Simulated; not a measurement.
# AlCN (singlet): PBE, BLYP, r2SCAN, PBE0, B3LYP, wB97M-V, B2PLYP over vertical spin and charge gaps and displaced geometries, cc-pVDZ, part 2 of 3

Gaussian basis; cc-pVDZ, all electrons in the functionals, frozen cores in the correlation of double hybrids and RPA. Earlier steps stand in the parts before.

## Step 17: PBE0, displaced geometry v1

Input file in.yaml:

```yaml
crystal:
  periodic: [false, false, false]
  atoms:
    - {symbol: Al, position_ang: [-0.015433, -0.009008, 1.757540]}
    - {symbol: C, position_ang: [-0.016266, -0.025151, -0.278913]}
    - {symbol: N, position_ang: [0.031698, 0.034159, -1.478627]}
basis:
  gaussian: {orbitals: cc-pVDZ}
magnetization: {spin_polarized: true, initial_magnetization: 0}
hamiltonian: {xc: {name: PBE0}}
output: {orbitals: {seedname: orbitals}}
```

Launch:

```console
$ dft run in.yaml --threads 1 --pin off --events-out ev --progress --plain --max-ram 2393MiB
```

The log of the run (excerpt; [...] marks lines left out):

```text
Functional definition: PBE0
  name "PBE0"
  cite "Adamo & Barone, J. Chem. Phys. 110, 6158 (1999) doi:10.1063/1.478522"
  cite "Perdew, Burke & Ernzerhof, Phys. Rev. Lett. 77, 3865 (1996) doi:10.1103/PhysRevLett.77.3865"
  parent pbe
[...]
453 factors; integrals over basis functions are off by at most 9.7e-4 eV
[...]
mean field -9116.57303488 eV, -335.0278795965 hartree, gradient 9.0e-6 eV, S^2 0.000000; 1 other end points of the search recorded, 0 dependent functions left out
reference -9116.57305506 eV, -335.0278803383 hartree; 13, 13 occupied and 33, 33 virtual orbitals, 453 factors
Total energy: -9116.57305506 eV, -335.0278803383 hartree
```

Wall time 6.5 s (1 thread of Intel Xeon at 2.50GHz, shared host).

From the report: ⟨S²⟩ of the determinant 0.000 (pure singlet: 0.00).

From charge 0, singlet: +0.055 eV.

The fields below are evaluated on a grid from the run's orbitals.

Frontier orbitals at PBE0/cc-pVDZ (alpha spin), with the share of their density that lies nearest to each atom:

```csv
orbital,energy (eV),lies on
HOMO-1,-9.30,N3 52 %; C2 46 %
HOMO,-7.16,Al1 80 %; C2 15 %
LUMO,-2.53,Al1 76 %; C2 14 %; N3 10 %
```

ELF in a plane through or near 3 of the atoms.

Ten even steps from ' ' (0.00) to '@' (1.00):
```
                                        ....            
                                    ..--++++==--..      
                                    ::**%%@@@@%%++..    
              ......::::::::..    ..--##@@@@@@@@%%==..  
            ..::::::::------::..  ..==##@@@@@@@@@@**::  
          ::--++++======++++==--..::==##@@@@@@@@@@%%++..
        ::==**####**++**********--::::--++@@@@@@@@@@##--
      ..==##%%@@%%######**##%%%%==..  ....**@@@@@@@@%%==
      ::++%%@@@@##++**%%====%%@@--  ++##++::%%@@@@@@@@++
      ::**%%@@@@++::++%%--::##@@--..%%####..##@@@@@@@@++
      ::**%%@@@@++..++%%++--**@@--..%%**##..**@@@@@@@@**
      ..++%%@@@@##++##%%----##@@==  ==**==::%%@@@@@@@@++
        --**%%%%%%######****%%%%==..  ....**@@@@@@@@%%==
        ..==**##****++****######--::::--**@@@@@@@@@@##--
          ..--==========++++++==::..--**@@@@@@@@@@%%==..
              ..::::::--====--::  ..::**@@@@@@@@@@++::  
              ......::::----::..    ::**%%@@@@@@%%==..  
                      ......        ..==##%%%%##==..    
                                      ::==++==::..      
                                                        
```
The map spans 8.7 Å across and 5.3 Å up, centred on the molecule. Atoms in the plane (x, y in Å): Al1 (1.8, 0.0), C2 (-0.3, 0.0), N3 (-1.5, 0.0).

On the surface of density 0.002 e/bohr³ the electrostatic potential runs from -1.68 V near N3 to 2.35 V near Al1.

## Step 18: PBE0, displaced geometry v2

Input file in.yaml:

```yaml
crystal:
  periodic: [false, false, false]
  atoms:
    - {symbol: Al, position_ang: [0.084376, 0.005225, 1.730898]}
    - {symbol: C, position_ang: [-0.080498, 0.013599, -0.282809]}
    - {symbol: N, position_ang: [-0.003878, -0.018825, -1.448089]}
basis:
  gaussian: {orbitals: cc-pVDZ}
hamiltonian: {xc: {name: PBE0}}
output: {forces: true, orbitals: {seedname: orbitals}}
```

Launched as before.

The log of the run (excerpt; [...] marks lines left out):

```text
Functional definition: PBE0
  name "PBE0"
  cite "Adamo & Barone, J. Chem. Phys. 110, 6158 (1999) doi:10.1063/1.478522"
  cite "Perdew, Burke & Ernzerhof, Phys. Rev. Lett. 77, 3865 (1996) doi:10.1103/PhysRevLett.77.3865"
  parent pbe
[...]
453 factors; integrals over basis functions are off by at most 8.9e-4 eV
[...]
reference -9116.63032021 eV, -335.0299847937 hartree; 13, 13 occupied and 33, 33 virtual orbitals, 453 factors
Total energy: -9116.63032021 eV, -335.0299847937 hartree
Atom 0 at     0.084376     0.005225     1.730898 Å, force    -0.000736     0.004006     0.283245 eV/Å
Atom 1 at    -0.080498     0.013599    -0.282809 Å, force     0.040296    -0.012207    -0.256024 eV/Å
Atom 2 at    -0.003878    -0.018825    -1.448089 Å, force    -0.039559     0.008201    -0.027221 eV/Å
Dipole moment:    -0.001371     0.008852     0.629968 e Å
```

Wall time 4.5 s (1 thread of Intel Xeon at 2.50GHz, shared host).

From charge 0, singlet: -0.003 eV.

## Step 19: B3LYP, charge 0, singlet

Input file in.yaml:

```yaml
crystal:
  periodic: [false, false, false]
  atoms:
    - {symbol: Al, position_ang: [0.000000, 0.000000, 1.735900]}
    - {symbol: C, position_ang: [0.000000, 0.000000, -0.289400]}
    - {symbol: N, position_ang: [0.000000, 0.000000, -1.446500]}
basis:
  gaussian: {orbitals: cc-pVDZ}
hamiltonian: {xc: {name: B3LYP}}
```

The command is unchanged.

The log of the run (excerpt; [...] marks lines left out):

```text
Functional definition: B3LYP
  name "B3LYP"
  cite "Stephens, Devlin, Chabalowski & Frisch, J. Phys. Chem. 98, 11623 (1994) doi:10.1021/j100096a001"
  cite "Becke, Phys. Rev. A 38, 3098 (1988) doi:10.1103/PhysRevA.38.3098"
  cite "Lee, Yang & Parr, Phys. Rev. B 37, 785 (1988) doi:10.1103/PhysRevB.37.785"
  cite "Vosko, Wilk & Nusair, Can. J. Phys. 58, 1200 (1980) doi:10.1139/p80-159"
[...]
453 factors; integrals over basis functions are off by at most 8.8e-4 eV
[...]
mean field -9123.40158667 eV, -335.2788242463 hartree, gradient 1.0e-5 eV, S^2 0.000000; 0 other end points of the search recorded, 0 dependent functions left out
reference -9123.40177115 eV, -335.2788310259 hartree; 13, 13 occupied and 33, 33 virtual orbitals, 453 factors
Total energy: -9123.40177115 eV, -335.2788310259 hartree
```

It took 3.4 s on 1 thread of Intel Xeon at 2.50GHz, shared host.

## Step 20: B3LYP, charge 0, triplet

Changes to in.yaml since step 19:

```diff
@@ -8,2 +8,3 @@
   gaussian: {orbitals: cc-pVDZ}
+magnetization: {spin_polarized: true, initial_magnetization: 2}
 hamiltonian: {xc: {name: B3LYP}}
```

The command is unchanged.

The log of the run (excerpt; [...] marks lines left out):

```text
Functional definition: B3LYP
  name "B3LYP"
  cite "Stephens, Devlin, Chabalowski & Frisch, J. Phys. Chem. 98, 11623 (1994) doi:10.1021/j100096a001"
  cite "Becke, Phys. Rev. A 38, 3098 (1988) doi:10.1103/PhysRevA.38.3098"
  cite "Lee, Yang & Parr, Phys. Rev. B 37, 785 (1988) doi:10.1103/PhysRevB.37.785"
  cite "Vosko, Wilk & Nusair, Can. J. Phys. 58, 1200 (1980) doi:10.1139/p80-159"
[...]
453 factors; integrals over basis functions are off by at most 8.8e-4 eV
[...]
mean field -9120.95190737 eV, -335.1888001928 hartree, gradient 3.0e-5 eV, S^2 2.001874; 1 other end points of the search recorded, 0 dependent functions left out
reference -9120.95208916 eV, -335.1888068732 hartree; 14, 12 occupied and 32, 34 virtual orbitals, 453 factors
Total energy: -9120.95208916 eV, -335.1888068732 hartree
```

Wall time 8 s (1 thread of Intel Xeon at 2.50GHz, shared host).

From the report: ⟨S²⟩ of the determinant 2.002 (pure triplet: 2.00).

From charge 0, singlet: +2.450 eV.

## Step 21: B3LYP, charge 1, doublet

Changes to in.yaml since step 20:

```diff
@@ -8,3 +8,4 @@
   gaussian: {orbitals: cc-pVDZ}
-magnetization: {spin_polarized: true, initial_magnetization: 2}
+total_charge: 1
+magnetization: {spin_polarized: true, initial_magnetization: 1}
 hamiltonian: {xc: {name: B3LYP}}
```

Same command.

The log of the run (excerpt; [...] marks lines left out):

```text
Functional definition: B3LYP
  name "B3LYP"
  cite "Stephens, Devlin, Chabalowski & Frisch, J. Phys. Chem. 98, 11623 (1994) doi:10.1021/j100096a001"
  cite "Becke, Phys. Rev. A 38, 3098 (1988) doi:10.1103/PhysRevA.38.3098"
  cite "Lee, Yang & Parr, Phys. Rev. B 37, 785 (1988) doi:10.1103/PhysRevB.37.785"
  cite "Vosko, Wilk & Nusair, Can. J. Phys. 58, 1200 (1980) doi:10.1139/p80-159"
[...]
453 factors; integrals over basis functions are off by at most 8.8e-4 eV
[...]
mean field -9113.92116150 eV, -334.9304250473 hartree, gradient 2.7e-5 eV, S^2 0.753927; 2 other end points of the search recorded, 0 dependent functions left out
reference -9113.92134437 eV, -334.9304317679 hartree; 13, 12 occupied and 33, 34 virtual orbitals, 453 factors
Total energy: -9113.92134437 eV, -334.9304317679 hartree
```

Wall time 11 s (1 thread of Intel Xeon at 2.50GHz, shared host).

From the report: ⟨S²⟩ of the determinant 0.754 (pure doublet: 0.75).

From charge 0, singlet: +9.480 eV.

## Step 22: B3LYP, displaced geometry v1

Input file in.yaml:

```yaml
crystal:
  periodic: [false, false, false]
  atoms:
    - {symbol: Al, position_ang: [-0.015433, -0.009008, 1.757540]}
    - {symbol: C, position_ang: [-0.016266, -0.025151, -0.278913]}
    - {symbol: N, position_ang: [0.031698, 0.034159, -1.478627]}
basis:
  gaussian: {orbitals: cc-pVDZ}
magnetization: {spin_polarized: true, initial_magnetization: 0}
hamiltonian: {xc: {name: B3LYP}}
```

Launched as before.

The log of the run (excerpt; [...] marks lines left out):

```text
Functional definition: B3LYP
  name "B3LYP"
  cite "Stephens, Devlin, Chabalowski & Frisch, J. Phys. Chem. 98, 11623 (1994) doi:10.1021/j100096a001"
  cite "Becke, Phys. Rev. A 38, 3098 (1988) doi:10.1103/PhysRevA.38.3098"
  cite "Lee, Yang & Parr, Phys. Rev. B 37, 785 (1988) doi:10.1103/PhysRevB.37.785"
  cite "Vosko, Wilk & Nusair, Can. J. Phys. 58, 1200 (1980) doi:10.1139/p80-159"
[...]
453 factors; integrals over basis functions are off by at most 9.7e-4 eV
[...]
mean field -9123.35692283 eV, -335.2771828804 hartree, gradient 1.8e-5 eV, S^2 0.000000; 0 other end points of the search recorded, 0 dependent functions left out
reference -9123.35710737 eV, -335.2771896624 hartree; 13, 13 occupied and 33, 33 virtual orbitals, 453 factors
Total energy: -9123.35710737 eV, -335.2771896624 hartree
```

Wall time 6.5 s (1 thread of Intel Xeon at 2.50GHz, shared host).

From the report: ⟨S²⟩ of the determinant 0.000 (pure singlet: 0.00).

From charge 0, singlet: +0.045 eV.

## Step 23: B3LYP, displaced geometry v2

Input file in.yaml:

```yaml
crystal:
  periodic: [false, false, false]
  atoms:
    - {symbol: Al, position_ang: [0.084376, 0.005225, 1.730898]}
    - {symbol: C, position_ang: [-0.080498, 0.013599, -0.282809]}
    - {symbol: N, position_ang: [-0.003878, -0.018825, -1.448089]}
basis:
  gaussian: {orbitals: cc-pVDZ}
hamiltonian: {xc: {name: B3LYP}}
```

The command is unchanged.

The log of the run (excerpt; [...] marks lines left out):

```text
Functional definition: B3LYP
  name "B3LYP"
  cite "Stephens, Devlin, Chabalowski & Frisch, J. Phys. Chem. 98, 11623 (1994) doi:10.1021/j100096a001"
  cite "Becke, Phys. Rev. A 38, 3098 (1988) doi:10.1103/PhysRevA.38.3098"
  cite "Lee, Yang & Parr, Phys. Rev. B 37, 785 (1988) doi:10.1103/PhysRevB.37.785"
  cite "Vosko, Wilk & Nusair, Can. J. Phys. 58, 1200 (1980) doi:10.1139/p80-159"
[...]
453 factors; integrals over basis functions are off by at most 8.9e-4 eV
[...]
mean field -9123.40586649 eV, -335.2789815268 hartree, gradient 2.8e-5 eV, S^2 0.000000; 0 other end points of the search recorded, 0 dependent functions left out
reference -9123.40604931 eV, -335.2789882456 hartree; 13, 13 occupied and 33, 33 virtual orbitals, 453 factors
Total energy: -9123.40604931 eV, -335.2789882456 hartree
```

Run time: 3.5 s. Hardware: 1 thread of Intel Xeon at 2.50GHz, shared host.

From charge 0, singlet: -0.004 eV.

## Step 24: wB97M-V, charge 0, singlet

Input file in.yaml:

```yaml
crystal:
  periodic: [false, false, false]
  atoms:
    - {symbol: Al, position_ang: [0.000000, 0.000000, 1.735900]}
    - {symbol: C, position_ang: [0.000000, 0.000000, -0.289400]}
    - {symbol: N, position_ang: [0.000000, 0.000000, -1.446500]}
basis:
  gaussian: {orbitals: cc-pVDZ}
hamiltonian: {xc: {name: wB97M-V}}
output: {forces: true, orbitals: {seedname: orbitals}}
```

The command is unchanged.

The log of the run (excerpt; [...] marks lines left out):

```text
Functional definition: wB97M-V
  name "wB97M-V"
  cite "Mardirossian & Head-Gordon, J. Chem. Phys. 144, 214110 (2016) doi:10.1063/1.4952647"
  cite "Becke, J. Chem. Phys. 107, 8554 (1997) doi:10.1063/1.475007"
  cite "Vydrov & Van Voorhis, J. Chem. Phys. 133, 244103 (2010) doi:10.1063/1.3521275"
  # Of w^i u^j: cxij and so on, Table III.
[...]
  gx(w, u) = 1 - cx + cx01*u + cx10*w
[...]
reference -9122.02328406 eV, -335.2281725598 hartree; 13, 13 occupied and 33, 33 virtual orbitals, 453 factors
Total energy: -9122.02328406 eV, -335.2281725598 hartree
Atom 0 at     0.000000     0.000000     1.735900 Å, force    -0.000000     0.000000     0.312552 eV/Å
Atom 1 at     0.000000     0.000000    -0.289400 Å, force     0.000000     0.000000     0.844955 eV/Å
Atom 2 at     0.000000     0.000000    -1.446500 Å, force    -0.000000    -0.000000    -1.157507 eV/Å
Dipole moment:     0.000000    -0.000000     0.690102 e Å
```

It took 11 s on 1 thread of Intel Xeon at 2.50GHz, shared host.

## Step 25: wB97M-V, charge 0, triplet

Changes to in.yaml since step 24:

```diff
@@ -8,3 +8,4 @@
   gaussian: {orbitals: cc-pVDZ}
+magnetization: {spin_polarized: true, initial_magnetization: 2}
 hamiltonian: {xc: {name: wB97M-V}}
-output: {forces: true, orbitals: {seedname: orbitals}}
+output: {orbitals: {seedname: orbitals}}
```

Launched as before.

The log of the run (excerpt; [...] marks lines left out):

```text
Functional definition: wB97M-V
  name "wB97M-V"
  cite "Mardirossian & Head-Gordon, J. Chem. Phys. 144, 214110 (2016) doi:10.1063/1.4952647"
  cite "Becke, J. Chem. Phys. 107, 8554 (1997) doi:10.1063/1.475007"
  cite "Vydrov & Van Voorhis, J. Chem. Phys. 133, 244103 (2010) doi:10.1063/1.3521275"
  # Of w^i u^j: cxij and so on, Table III.
[...]
  gx(w, u) = 1 - cx + cx01*u + cx10*w
[...]
453 factors; integrals over basis functions are off by at most 8.8e-4 eV
135 factors; integrals over basis functions are off by at most 3.2e-5 eV
[...]
mean field -9119.27454987 eV, -335.1271584414 hartree, gradient 1.0e-5 eV, S^2 2.001375; 0 other end points of the search recorded, 0 dependent functions left out
reference -9119.27457934 eV, -335.1271595245 hartree; 14, 12 occupied and 32, 34 virtual orbitals, 453 factors
Total energy: -9119.27457934 eV, -335.1271595245 hartree
```

Wall time 18 s (1 thread of Intel Xeon at 2.50GHz, shared host).

From the report: ⟨S²⟩ of the determinant 2.001 (pure triplet: 2.00).

From charge 0, singlet: +2.749 eV.

## Step 26: wB97M-V, charge 1, doublet

Changes to in.yaml since step 25:

```diff
@@ -8,3 +8,4 @@
   gaussian: {orbitals: cc-pVDZ}
-magnetization: {spin_polarized: true, initial_magnetization: 2}
+total_charge: 1
+magnetization: {spin_polarized: true, initial_magnetization: 1}
 hamiltonian: {xc: {name: wB97M-V}}
```

Launched as before.

The log of the run (excerpt; [...] marks lines left out):

```text
Functional definition: wB97M-V
  name "wB97M-V"
  cite "Mardirossian & Head-Gordon, J. Chem. Phys. 144, 214110 (2016) doi:10.1063/1.4952647"
  cite "Becke, J. Chem. Phys. 107, 8554 (1997) doi:10.1063/1.475007"
  cite "Vydrov & Van Voorhis, J. Chem. Phys. 133, 244103 (2010) doi:10.1063/1.3521275"
  # Of w^i u^j: cxij and so on, Table III.
[...]
  gx(w, u) = 1 - cx + cx01*u + cx10*w
[...]
453 factors; integrals over basis functions are off by at most 8.8e-4 eV
135 factors; integrals over basis functions are off by at most 3.2e-5 eV
[...]
mean field -9112.46907629 eV, -334.8770619004 hartree, gradient 2.8e-5 eV, S^2 0.753484; 0 other end points of the search recorded, 0 dependent functions left out
reference -9112.46911048 eV, -334.8770631568 hartree; 13, 12 occupied and 33, 34 virtual orbitals, 453 factors
Total energy: -9112.46911048 eV, -334.8770631568 hartree
```

Wall time 17 s (1 thread of Intel Xeon at 2.50GHz, shared host).

From the report: ⟨S²⟩ of the determinant 0.753 (pure doublet: 0.75).

From charge 0, singlet: +9.554 eV.

## Step 27: wB97M-V, displaced geometry v1

Input file in.yaml:

```yaml
crystal:
  periodic: [false, false, false]
  atoms:
    - {symbol: Al, position_ang: [-0.015433, -0.009008, 1.757540]}
    - {symbol: C, position_ang: [-0.016266, -0.025151, -0.278913]}
    - {symbol: N, position_ang: [0.031698, 0.034159, -1.478627]}
basis:
  gaussian: {orbitals: cc-pVDZ}
magnetization: {spin_polarized: true, initial_magnetization: 0}
hamiltonian: {xc: {name: wB97M-V}}
output: {orbitals: {seedname: orbitals}}
```

Launched as before.

The log of the run (excerpt; [...] marks lines left out):

```text
Functional definition: wB97M-V
  name "wB97M-V"
  cite "Mardirossian & Head-Gordon, J. Chem. Phys. 144, 214110 (2016) doi:10.1063/1.4952647"
  cite "Becke, J. Chem. Phys. 107, 8554 (1997) doi:10.1063/1.475007"
  cite "Vydrov & Van Voorhis, J. Chem. Phys. 133, 244103 (2010) doi:10.1063/1.3521275"
  # Of w^i u^j: cxij and so on, Table III.
[...]
  gx(w, u) = 1 - cx + cx01*u + cx10*w
[...]
453 factors; integrals over basis functions are off by at most 9.7e-4 eV
135 factors; integrals over basis functions are off by at most 3.2e-5 eV
[...]
mean field -9121.95805471 eV, -335.2257754254 hartree, gradient 5.6e-5 eV, S^2 0.000000; 0 other end points of the search recorded, 0 dependent functions left out
reference -9121.95808657 eV, -335.2257765962 hartree; 13, 13 occupied and 33, 33 virtual orbitals, 453 factors
Total energy: -9121.95808657 eV, -335.2257765962 hartree
```

Run time: 17 s. Hardware: 1 thread of Intel Xeon at 2.50GHz, shared host.

From the report: ⟨S²⟩ of the determinant 0.000 (pure singlet: 0.00).

From charge 0, singlet: +0.065 eV.

## Step 28: wB97M-V, displaced geometry v2

Input file in.yaml:

```yaml
crystal:
  periodic: [false, false, false]
  atoms:
    - {symbol: Al, position_ang: [0.084376, 0.005225, 1.730898]}
    - {symbol: C, position_ang: [-0.080498, 0.013599, -0.282809]}
    - {symbol: N, position_ang: [-0.003878, -0.018825, -1.448089]}
basis:
  gaussian: {orbitals: cc-pVDZ}
hamiltonian: {xc: {name: wB97M-V}}
output: {forces: true, orbitals: {seedname: orbitals}}
```

Launched as before.

The log of the run (excerpt; [...] marks lines left out):

```text
Functional definition: wB97M-V
  name "wB97M-V"
  cite "Mardirossian & Head-Gordon, J. Chem. Phys. 144, 214110 (2016) doi:10.1063/1.4952647"
  cite "Becke, J. Chem. Phys. 107, 8554 (1997) doi:10.1063/1.475007"
  cite "Vydrov & Van Voorhis, J. Chem. Phys. 133, 244103 (2010) doi:10.1063/1.3521275"
  # Of w^i u^j: cxij and so on, Table III.
[...]
  gx(w, u) = 1 - cx + cx01*u + cx10*w
[...]
reference -9122.02244254 eV, -335.2281416345 hartree; 13, 13 occupied and 33, 33 virtual orbitals, 453 factors
Total energy: -9122.02244254 eV, -335.2281416345 hartree
Atom 0 at     0.084376     0.005225     1.730898 Å, force     0.003049     0.004305     0.365667 eV/Å
Atom 1 at    -0.080498     0.013599    -0.282809 Å, force     0.057660    -0.020398    -0.582167 eV/Å
Atom 2 at    -0.003878    -0.018825    -1.448089 Å, force    -0.060709     0.016093     0.216500 eV/Å
Dipole moment:     0.003992     0.008428     0.684302 e Å
```

Run time: 11 s. Hardware: 1 thread of Intel Xeon at 2.50GHz, shared host.

From charge 0, singlet: +0.001 eV.

## Step 29: B2PLYP, charge 0, singlet

Input file in.yaml:

```yaml
crystal:
  periodic: [false, false, false]
  atoms:
    - {symbol: Al, position_ang: [0.000000, 0.000000, 1.735900]}
    - {symbol: C, position_ang: [0.000000, 0.000000, -0.289400]}
    - {symbol: N, position_ang: [0.000000, 0.000000, -1.446500]}
basis:
  gaussian: {orbitals: cc-pVDZ}
hamiltonian: {xc: {name: B2PLYP}}
correlation: {electrons: outside_noble_gas}
```

The command is unchanged.

The log of the run (excerpt; [...] marks lines left out):

```text
Functional definition: B2PLYP
  name "B2PLYP"
  cite "Grimme, J. Chem. Phys. 124, 034108 (2006) doi:10.1063/1.2148954"
  cite "Becke, Phys. Rev. A 38, 3098 (1988) doi:10.1103/PhysRevA.38.3098"
  cite "Lee, Yang & Parr, Phys. Rev. B 37, 785 (1988) doi:10.1103/PhysRevB.37.785"
[...]
453 factors; integrals over basis functions are off by at most 8.8e-4 eV
[...]
mean field -9114.44636934 eV, -334.9497260797 hartree, gradient 2.3e-6 eV, S^2 0.000000; 0 other end points of the search recorded, 0 dependent functions left out
7 core orbitals not correlated: weight in the atoms' cores, before any rotation towards them, 1.000 or more for the frozen orbitals, at most 0.000 for the correlated occupied ones
reference -9114.44648553 eV, -334.9497303496 hartree; 6, 6 occupied and 33, 33 virtual orbitals, 453 factors
second order -10.98722487 eV of doubles, -0.00000000 eV of singles
Total energy: -9117.41303625 eV, -335.0587490776 hartree
```

Run time: 6 s. Hardware: 1 thread of Intel Xeon at 2.50GHz, shared host.

## Step 30: B2PLYP, charge 0, triplet

Changes to in.yaml since step 29:

```diff
@@ -8,2 +8,3 @@
   gaussian: {orbitals: cc-pVDZ}
+magnetization: {spin_polarized: true, initial_magnetization: 2}
 hamiltonian: {xc: {name: B2PLYP}}
```

Launched as before.

The log of the run (excerpt; [...] marks lines left out):

```text
Functional definition: B2PLYP
  name "B2PLYP"
  cite "Grimme, J. Chem. Phys. 124, 034108 (2006) doi:10.1063/1.2148954"
  cite "Becke, Phys. Rev. A 38, 3098 (1988) doi:10.1103/PhysRevA.38.3098"
  cite "Lee, Yang & Parr, Phys. Rev. B 37, 785 (1988) doi:10.1103/PhysRevB.37.785"
[...]
453 factors; integrals over basis functions are off by at most 8.8e-4 eV
[...]
mean field -9112.18131686 eV, -334.8664869361 hartree, gradient 1.9e-6 eV, S^2 2.003381; 0 other end points of the search recorded, 0 dependent functions left out
7 core orbitals not correlated: weight in the atoms' cores, before any rotation towards them, 1.000 or more for the frozen orbitals, at most 0.000 for the correlated occupied ones
reference -9112.18143250 eV, -334.8664911860 hartree; 7, 5 occupied and 32, 34 virtual orbitals, 453 factors
second order -10.39685919 eV of doubles, -0.00000000 eV of singles
Total energy: -9114.98858448 eV, -334.9696521186 hartree
```

Wall time 12 s (1 thread of Intel Xeon at 2.50GHz, shared host).

From the report: ⟨S²⟩ of the determinant 2.003 (pure triplet: 2.00).

From charge 0, singlet: +2.424 eV.

[end of part 2 of 3]
